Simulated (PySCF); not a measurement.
# Cl₂: bond curves at several levels of theory

What are the lowest state that PBE0 finds, the bond length, vibrational wavenumber and bond energy of Cl₂, and how much do these hang on the method?

Method: Cl 3-21G, no relativity; program: PySCF 2.14.0.

## Step 1: Set-up

The job is set up so:

```yaml
atoms: Cl, Cl
charge: 0
basis: Cl 3-21G
Hamiltonian: no relativity
basis_functions: 26
electrons_treated: 34
masses_in_u: 34.9689, 34.9689
levels: PBE0, PBE, r²SCAN, TPSSh, PBEsol, B97-3, CAM-B3LYP, HF, MP2, SCS-MP2, CCSD, CCSD(T)
grid: 80 radial by 434 angular points
occupations: held fixed by the projection of orbital angular momentum
dissociation_limit: Cl + Cl, each in its ground configuration
starting_distance_in_angstrom: 1.940
values_of_2S_to_try: 0, 2
```

Launch:

```bash
> OMP_NUM_THREADS=1 python dia.py task.json out
```

After this run come: First curve: PBE0; Other states along the same grid; PBE; r²SCAN; TPSSh (hybrid meta-GGA); PBEsol (GGA); B97-3; CAM-B3LYP; RHF (mean field); MP2 and coupled cluster.

What does the calculation give? Wanted: for each run, Re; ωe; De.

As calculated:

Lowest PBE0 solution found, without spin–orbit coupling: ¹Σg⁺ (singlet), closed shell. State 2 has its PBE0 minimum 1.01 eV higher. The other levels ran on the lowest alone.

```csv
level,Re (Å),ωe (cm⁻¹),De (eV)
RHF,2.193,510,-0.250
RHF-MP2,2.257,448,0.98
RHF-SCS-MP2,2.262,440,1.01
RHF-CCSD,2.287,409,1.10
RHF-CCSD(T),2.296,398,1.15
PBE,2.238,454,1.99
PBEsol,2.222,466,2.23
r²SCAN,2.228,465,1.74
TPSSh,2.226,466,1.68
PBE0,2.208,480,1.57
B97-3,2.218,474,1.58
CAM-B3LYP,2.205,486,1.38
measured,1.9879,559.72,n/a
```

De is counted to Cl + Cl in their ground configurations.

Measured values: Huber and Herzberg, Constants of Diatomic Molecules, 1979.

Differences from the measured constants:

```csv
level,Re (mÅ),ωe (%)
RHF,+205,-8.9
RHF-MP2,+269,-19.9
RHF-SCS-MP2,+275,-21.4
RHF-CCSD,+299,-26.9
RHF-CCSD(T),+308,-28.9
PBE,+250,-19.0
PBEsol,+234,-16.8
r²SCAN,+240,-16.9
TPSSh,+238,-16.7
PBE0,+220,-14.2
B97-3,+230,-15.3
CAM-B3LYP,+217,-13.2
```

What this shows: Judged by the measured constants: best bond length RHF (+205 mÅ), worst RHF-CCSD(T) (+308 mÅ); best wavenumber RHF (-8.9 %), worst RHF-CCSD(T) (-28.9 %). In a basis this small the correlated methods are far from their limit, so the ranking is that of method and basis together. Of the levels with a De here, RHF gives the least (-0.250 eV) and PBEsol the most (2.23 eV).

Correlated steps freeze 10 core orbitals. The basis is very small, so these numbers show the basis as much as the molecule. A negative De means that the minimum lies above the separated atoms at that level.

**Sources of the measured values.**

From Huber and Herzberg, Constants of Diatomic Molecules, 1979, for the gas: bond length Re 1.9879 Å; harmonic wavenumber ωe 559.72 cm⁻¹.
